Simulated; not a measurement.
# NaO+ (triplet): from Hartree-Fock to the top rungs at distance O1–Na2 = 3.477 Å, cc-pVDZ, part 2 of 2

Gaussian basis; cc-pVDZ, core rule «outside noble gas», up to 6 orbitals frozen. The steps go on from the part before.

## Step 8: CCSDT(Q) on UHF

in.yaml reads:

```yaml
crystal:
  periodic: [false, false, false]
  atoms:
    - {symbol: O, position_ang: [0.000000, 0.000000, 0.000000]}
    - {symbol: Na, position_ang: [0.000000, 0.000000, 3.477000]}
basis:
  gaussian: {orbitals: cc-pVDZ}
total_charge: 1
magnetization: {spin_polarized: true, initial_magnetization: 2}
correlation: {method: ccsdt_q, electrons: outside_noble_gas}
```

The run is started by

```console
> dft run in.yaml --threads 1 --pin off --events-out ev --progress --plain --max-ram 2393MiB
```

Output (excerpt; [...] marks lines left out):

```text
Functional definition: HF
  name "HF"
  cite "Fock, Z. Phys. 61, 126 (1930) doi:10.1007/BF01340294"
  parent pbe
[...]
519 factors; integrals over basis functions are off by at most 9.5e-8 eV
[...]
mean field -6434.69205432 eV, -236.4705714053 hartree, gradient 1.1e-6 eV, S^2 2.006856; 9 other end points of the search recorded, 0 dependent functions left out
determinant -6434.69205432 eV, -236.4705714053 hartree, with singles and doubles -6437.89765926 eV, -236.5883752139 hartree
determinant -6434.50900202 eV, -236.4638443575 hartree, with singles and doubles -6437.69710051 eV, -236.5810048159 hartree
determinant -6434.69205432 eV, -236.4705714053 hartree, with singles and doubles -6437.92103304 eV, -236.5892341848 hartree
determinant -6434.50900202 eV, -236.4638443575 hartree, with singles and doubles -6437.71710088 eV, -236.5817398160 hartree
6 core orbitals not correlated: weight in the atoms' cores, before any rotation towards them, 1.000 or more for the frozen orbitals, at most 0.000 for the correlated occupied ones
reference -6434.69205432 eV, -236.4705714053 hartree; 4, 2 occupied and 22, 24 virtual orbitals, 519 factors
second order -2.81037072 eV of doubles, -0.00000000 eV of singles
cycle   1  -3.14050697 eV  change   -3.3e-1 eV  update   2.9e-2
[...]
cycle  19  -3.25783340 eV  change    6.1e-8 eV  update   5.6e-7
perturbative correction -0.00189954 eV, -0.0000698066 hartree
Total energy: -6437.95178725 eV, -236.5903643810 hartree
```

Wall time 3.4 s (1 thread of Intel Xeon at 2.60GHz, shared host).

From the report: ⟨S²⟩ of the determinant 2.007 (pure triplet: 2.00); correlation -3.2597 eV; T1 0.007; largest double amplitude 0.05.

## Step 9: CASSCF and MRCISD+Q, 4 electrons in 4 orbitals

in.yaml reads:

```yaml
crystal:
  periodic: [false, false, false]
  atoms:
    - {symbol: O, position_ang: [0.000000, 0.000000, 0.000000]}
    - {symbol: Na, position_ang: [0.000000, 0.000000, 3.477000]}
basis:
  gaussian: {orbitals: cc-pVDZ}
total_charge: 1
magnetization: {spin_polarized: false, initial_magnetization: 2}
correlation: {method: fic_mrcisd_q, electrons: outside_noble_gas, active_space: {window: {electrons: 4, orbitals: 4}}}
```

Launched as before.

Output (excerpt; [...] marks lines left out):

```text
Functional definition: HF
  name "HF"
  cite "Fock, Z. Phys. 61, 126 (1930) doi:10.1007/BF01340294"
  parent pbe
[...]
294 factors; integrals over basis functions are off by at most 8.4e-4 eV
[...]
mean field -6434.55257357 eV, -236.4654455822 hartree, gradient 1.1e-6 eV, S^2 2.000000; 7 other end points of the search recorded, 0 dependent functions left out
reference -6434.55257357 eV, -236.4654455822 hartree; 10, 8 occupied and 22, 24 virtual orbitals, 294 factors
state -6434.91630356 eV, -236.4788124129 hartree
contracted CI cycle   1: correlation 0.00000000 eV, 0.0000000000 hartree, residual 1.90e1 eV
contracted CI cycle   2: correlation -2.89696942 eV, -0.1064616625 hartree, residual 2.58e0 eV
contracted CI cycle   3: correlation -2.96055904 eV, -0.1087985379 hartree, residual 4.91e-1 eV
contracted CI cycle   4: correlation -2.96332946 eV, -0.1089003491 hartree, residual 1.40e-1 eV
contracted CI cycle   5: correlation -2.96362562 eV, -0.1089112328 hartree, residual 5.49e-2 eV
contracted CI cycle   6: correlation -2.96367192 eV, -0.1089129342 hartree, residual 2.02e-2 eV
contracted CI cycle   7: correlation -2.96367777 eV, -0.1089131492 hartree, residual 6.90e-3 eV
contracted CI cycle   8: correlation -2.96367843 eV, -0.1089131734 hartree, residual 2.30e-3 eV
contracted CI cycle   9: correlation -2.96367850 eV, -0.1089131762 hartree, residual 7.70e-4 eV
state -6434.91630356 eV, -236.4788124129 hartree; corrected -6437.96124586 eV, -236.5907119786 hartree
Total energy: -6437.96124586 eV, -236.5907119786 hartree
```

Run time: 0.81 s. Hardware: 1 thread of Intel Xeon at 2.60GHz, shared host.

From the report: 10 determinants; active occupations 1.99, 1.00, 1.00, 0.01.

## Step 10: CASSCF and NEVPT2, 4 electrons in 4 orbitals

in.yaml: that of step 9 with these lines changed.

```diff
@@ -9,2 +9,2 @@
 magnetization: {spin_polarized: false, initial_magnetization: 2}
-correlation: {method: fic_mrcisd_q, electrons: outside_noble_gas, active_space: {window: {electrons: 4, orbitals: 4}}}
+correlation: {method: sc_nevpt2, electrons: outside_noble_gas, active_space: {window: {electrons: 4, orbitals: 4}}}
```

Launched as before.

Output:

```text
Functional definition: HF
  name "HF"
  cite "Fock, Z. Phys. 61, 126 (1930) doi:10.1007/BF01340294"
  parent pbe
  exchange = exact_x
  correlation = 0
294 factors; integrals over basis functions are off by at most 8.4e-4 eV
mean field evaluation 1: about -6433.3439 eV, gradient 2.4e1 eV
mean field evaluation 2: about -6433.3443 eV, gradient 2.4e1 eV
mean field evaluation 4: about -6434.5407 eV, gradient 1.4e0 eV
mean field evaluation 8: about -6434.5526 eV, gradient 3.1e-4 eV
mean field evaluation 16: about -6434.3807 eV, gradient 6.1e-5 eV
mean field evaluation 32: about -6434.5108 eV, gradient 3.2e-1 eV
mean field -6434.55257357 eV, -236.4654455822 hartree, gradient 1.1e-6 eV, S^2 2.000000; 7 other end points of the search recorded, 0 dependent functions left out
reference -6434.55257357 eV, -236.4654455822 hartree; 10, 8 occupied and 22, 24 virtual orbitals, 294 factors
state -6434.91630356 eV, -236.4788124129 hartree
state -6434.91630356 eV, -236.4788124129 hartree; corrected -6437.57629645 eV, -236.5765653488 hartree
Total energy: -6437.57629645 eV, -236.5765653488 hartree
```

Wall time 0.54 s (1 thread of Intel Xeon at 2.60GHz, shared host).

From the report: 10 determinants; active occupations 1.99, 1.00, 1.00, 0.01.

## Step 11: Full CI

in.yaml: that of step 10 with these lines changed.

```diff
@@ -9,2 +9,2 @@
 magnetization: {spin_polarized: false, initial_magnetization: 2}
-correlation: {method: sc_nevpt2, electrons: outside_noble_gas, active_space: {window: {electrons: 4, orbitals: 4}}}
+correlation: {method: fci, electrons: outside_noble_gas}
```

The command is unchanged.

Output (excerpt; [...] marks lines left out):

```text
Functional definition: HF
  name "HF"
  cite "Fock, Z. Phys. 61, 126 (1930) doi:10.1007/BF01340294"
  parent pbe
[...]
519 factors; integrals over basis functions are off by at most 9.5e-8 eV
[...]
mean field -6434.55257455 eV, -236.4654456181 hartree, gradient 9.4e-6 eV, S^2 2.000000; 9 other end points of the search recorded, 0 dependent functions left out
[...]
determinant -6434.55257455 eV, -236.4654456181 hartree, with singles and doubles -6437.89137701 eV, -236.5881443454 hartree
determinant -6434.38069876 eV, -236.4591292996 hartree, with singles and doubles -6437.69431440 eV, -236.5809024283 hartree
determinant -6434.55257455 eV, -236.4654456181 hartree, with singles and doubles -6437.91802232 eV, -236.5891235426 hartree
determinant -6434.38069876 eV, -236.4591292996 hartree, with singles and doubles -6437.71419761 eV, -236.5816331226 hartree
6 core orbitals not correlated: weight in the atoms' cores, before any rotation towards them, 1.000 or more for the frozen orbitals, at most 0.000 for the correlated occupied ones
reference -6434.55257455 eV, -236.4654456181 hartree; 4, 2 occupied and 22, 24 virtual orbitals, 519 factors
state -6437.94992740 eV, -236.5902960327 hartree
Total energy: -6437.94992740 eV, -236.5902960327 hartree
```

It took 10 s on 1 thread of Intel Xeon at 2.60GHz, shared host; peak memory 0.25 GiB.

From the report: 1,689,344 determinants, symmetry A2.

## Step 12: Natural occupations

Natural occupations of the FCI state about the gap (report; correlated orbitals 1 to 10): 1.980, 1.973, 0.995, 0.995, 0.019, 0.009, 0.006, 0.006, 0.004, 0.004. The count of effectively unpaired electrons, Σ n²(2 − n)², is 2.01; a single determinant of this spin has 2.

## Step 13: All levels against the top one

The yardstick is full CI for this spin, exact in this basis with these frozen cores. Rows without a time are mean-field rows or come out of runs for another level: lower rungs of the coupled-cluster runs, CASSCF and MRCISD of the multireference runs, or the Hartree-Fock search. The times of RCCSD(T), UCCSD(T) include forces.

Differences are taken before rounding.

```csv
method,energy from the lowest ROHF (kJ/mol),from FCI (kJ/mol),time
ROHF,0.0,+327.8,
UHF,-13.5,+314.3,
RMP2,-283.9,+43.9,
UMP2,-284.6,+43.2,
CISD,-319.7,+8.1,0.75 s
RCCSD,-324.8,+3.0,
UCCSD,-325.0,+2.8,
RCCSD(T),-327.2,+0.6,1.4 s
UCCSD(T),-327.4,+0.4,1.3 s
BCCD(T),-327.2,+0.6,1.1 s
RCCSDT,-327.6,+0.1,
UCCSDT,-327.8,0.0,
RCCSDT(Q),-327.8,0.0,3.6 s
UCCSDT(Q),-328.0,-0.2,3.4 s
CASSCF pair,-35.1,+292.7,
NEVPT2 pair,-291.7,+36.0,0.54 s
MRCISD pair,-321.0,+6.7,
MRCISD+Q pair,-328.9,-1.1,0.81 s
FCI,-327.8,0,10 s
```

Among the levels timed on like hardware and quicker than the yardstick, those that no quicker one beats, quickest first: NEVPT2 pair (0.54 s, +36.0 kJ/mol); CISD (0.75 s, +8.1 kJ/mol); MRCISD+Q pair (0.81 s, -1.1 kJ/mol); BCCD(T) (1.1 s, +0.6 kJ/mol); UCCSD(T) (1.3 s, +0.4 kJ/mol); UCCSDT(Q) (3.4 s, -0.2 kJ/mol); RCCSDT(Q) (3.6 s, 0.0 kJ/mol).

## Step 14: Summary of results

What follows sums up all 2 parts.

| quantity | value |
| --- | --- |
| FCI from the ROHF energy | -3.3974 eV |
| RMP2 from FCI | +43.9 kJ/mol |
| UMP2 from FCI | +43.2 kJ/mol |
| RCCSD from FCI | +3.0 kJ/mol |
| RCCSD(T) from FCI | +0.6 kJ/mol |
| UCCSD(T) from FCI | +0.4 kJ/mol |
| RCCSDT(Q) from FCI | 0.0 kJ/mol |
| UCCSDT(Q) from FCI | -0.2 kJ/mol |
| NEVPT2 pair from FCI | +36.0 kJ/mol |
| MRCISD+Q pair from FCI | -1.1 kJ/mol |
| levels within 1 kcal/mol (43 meV) | RCCSD, UCCSD, RCCSD(T), UCCSD(T), BCCD(T), RCCSDT, UCCSDT, RCCSDT(Q), UCCSDT(Q), MRCISD+Q pair |
| T1 diagnostic | 0.016 |
| effectively unpaired electrons | 2.01 |

**Reading.** RCCSD(T) misses by +0.6 kJ/mol, 0.2 % of the correlation energy. MRCISD+Q pair falls below full CI: the +Q correction isn't variational, and the cores differ from full CI's. One determinant dominates. Of the multireference levels listed MRCISD+Q pair comes nearest in total energy (-1.1 kJ/mol), which doesn't show that its space is the better one. These misses are within one basis, not against nature; the frozen cores of restricted and unrestricted runs differ, which can shift their rows.

Levels on UHF freeze UHF's core orbitals, full CI those of ROHF, so the U rows can settle a little off it for that reason alone.

With open shells the CI space here admits some higher excitations, so it is larger than plain CISD.

RCCSDT(Q) reaches 0.0 kJ/mol from the reference in 3.6 s, where FCI took 10 s; the quickest level in the cost chart, NEVPT2 pair, takes 0.54 s and misses by 36.0 kJ/mol.
